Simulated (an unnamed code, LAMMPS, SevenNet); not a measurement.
Ladder of methods for the lattice parameter a of fluorite CeO2

Reference value: 5.391 Å (measured, 0 K, extrapolated to 0 K; as tabulated in Stimac et al. (2024), arXiv:2411.06536).

```csv
level (code),value (Å)
"ionic model lewis1985a (rigid ions, LAMMPS)",5.452
SevenNet-l3i5 (SevenNet),5.465
LDA (unnamed code),…
PBE (unnamed code),5.464
PBEsol (unnamed code),5.398
rVV10 (unnamed code),…
r²SCAN (unnamed code),…
HSE06 (unnamed code),5.394
PBE0 (unnamed code),5.396
```

Q: What belongs in the gaps?

A: 
- LDA (unnamed code), value (Å): 5.358
- rVV10 (unnamed code), value (Å): 5.497
- r²SCAN (unnamed code), value (Å): 5.437

Differences against the reference: ionic model lewis1985a +1.13 %, SevenNet-l3i5 +1.37 %, LDA -0.61 %, PBE +1.35 %, PBEsol +0.13 %, rVV10 +1.97 %, r²SCAN +0.85 %, HSE06 +0.06 %, PBE0 +0.09 %.

Leaving aside ionic model lewis1985a, which can be fitted to such values or carry a doubt: Nearest, and too close to rank with a margin of 0.33 % (twice that across the reference) picked here for doubts on the reference and the settings, and for zero-point motion: HSE06 (+0.06 %), PBE0 (+0.09 %), PBEsol (+0.13 %), LDA (-0.61 %). rVV10 (+1.97 %) lies farthest from it. Within 0.5 %: PBEsol, HSE06, PBE0. The least costly first-principles kind among them: DFT without exact exchange (PBEsol).

The reference is extrapolated to 0 K, which takes out thermal expansion but not zero-point motion, while the calculations are for a static lattice, so the differences are not the levels' errors alone. A static lattice is as a rule a little smaller than the measured one.  Cutoffs and k meshes differ between the levels. The unnamed code's density-functional and Hartree–Fock values are scalar-relativistic unless marked +SOC, with PAW data made under PBE.

Empirical potentials (ionic model lewis1985a) are fitted to chosen data, which need not cover the solid at hand: agreement can be built in, and what lay outside the fit can be far off. Machine-learned potentials (SevenNet-l3i5) are trained on DFT data, which may include these solids.

Differences are worked out from the printed values.
